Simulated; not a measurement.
**CaS, first-principles data**

CaS:
```yaml
crystal:
  lattice:
    - [0.00000, 2.84789, 2.84789]
    - [2.84789, 0.00000, 2.84789]
    - [2.84789, 2.84789, 0.00000]
  atoms:
    - { symbol: Ca, position: [0.00000, 0.00000, 0.00000] }
    - { symbol: S, position: [0.50000, 0.50000, 0.50000] }
```

Space group Fm-3m (No. 225), rock salt; conventional cell a = 5.6958 Å, b = 5.6958 Å, c = 5.6958 Å, α = 90.00°, β = 90.00°, γ = 90.00°.

Method: DFT-r²SCAN with PAW potentials. The cell and atoms are relaxed at this level. Other levels are named where they apply.

**Cell and energy**

- Volume per atom: 23.10 Å³
- Density: 2.59 g/cm³
- Formation energy from the elements (no fitted shifts): -2.46 eV/atom

**Electronic structure**

- Band gap = 2.80 eV (indirect)
- Valence-band maximum = at Γ
- Conduction-band minimum = at X (3 equivalent valleys)
- Smallest direct gap on the standard path = 3.63 eV
- Electron effective mass = 0.31, 0.31, 1.4 mₑ (principal values)
- Hole effective mass, band 1 of 3 at the edge = 1.2 along [100], 1.2 along [110], 0.88 along [111] (mₑ)
- Hole effective mass, band 2 of 3 at the edge = 1.2 along [100], 0.77 along [110], 0.88 along [111] (mₑ)
- Hole effective mass, band 3 of 3 at the edge = 0.24 along [100], 0.27 along [110], 0.29 along [111] (mₑ)
- HSE06 gap on the r²SCAN cell = 3.41 eV

**Mechanics**

Bulk modulus (Birch–Murnaghan fit): 61.4 GPa
Pressure derivative B′: 4.1
Elastic constants (relaxed ions, GPa): C11 = 136, C12 = 23.9, C44 = 36.2
Mechanical stability: stable (all eigenvalues of C positive)
Hill bulk and shear moduli: 61.4 and 43.2 GPa
Young's modulus: 105 GPa
Poisson's ratio: 0.21
Debye temperature from the elastic constants: 472 K

**Dielectric response**

* **Electronic dielectric constant ε∞ (DFPT)**: 4.59
* **Static dielectric constant ε0 (ions relaxed, cell fixed)**: 10.8
* **Born charges (a third of the trace)**: Ca +2.33, S -2.33 e

**Phonons**

* **Highest zone-centre frequency (without LO–TO term)**: 229 cm⁻¹
* **Zone-centre stability**: no imaginary mode at Γ
* **Dynamical stability on the path**: stable (no imaginary branch)
* **Zero-point energy**: 37.5 meV/atom
* **Vibrational entropy at 300 K**: 28.0 J/(K·mol of atoms)

**Charges**

- Bader charges = Ca +1.52, S -1.52 e

Measured values beside these (the calculation is for a static lattice, so differences also hold thermal and zero-point effects unless the basis says static lattice):

| quantity | measured | r²SCAN | basis and source |
|---|---|---|---|
| gap (eV) | 4.43 | 2.80; HSE06 3.41 | temperature not stated; as given in David Waroquiers, Aurélien Lherbier, Anna Miglio et al., Physical Review B (2013), arXiv:1302.6756 |
| a (Å) | 5.689 | 5.696 | room temperature; as given in M J Lucero, T M Henderson, G E Scuseria, Journal of Physics Condensed Matter (2012), arXiv:1111.4515 |
| B₀ (GPa) | 64.0 | 61.4 | temperature not stated; as given in S. C. Rakesh Roshan, N. Yedukondalu, Rajmohan Muthaiah et al., ACS Applied Energy Materials (2021), arXiv:2110.13857 |
| ω_TO (cm⁻¹) | 229 | 229 | temperature not stated; as given in Artem Chmeruk, Maribel Núñez-Valdez, Applied Physics A (2023), arXiv:2212.11645 |
| ΔH_f (eV/atom) | -2.45 | -2.46 | room temperature; 298 K; as given in Yubo Zhang, Daniil A. Kitchaev, Julia Yang et al., npj Computational Materials (2018), doi:10.1038/s41524-018-0065-z |

Symmetry was held in the r²SCAN relaxation. The references are the lowest solids computed at this level, not always the standard phases.

Potentials: the later of the program's two PAW sets.
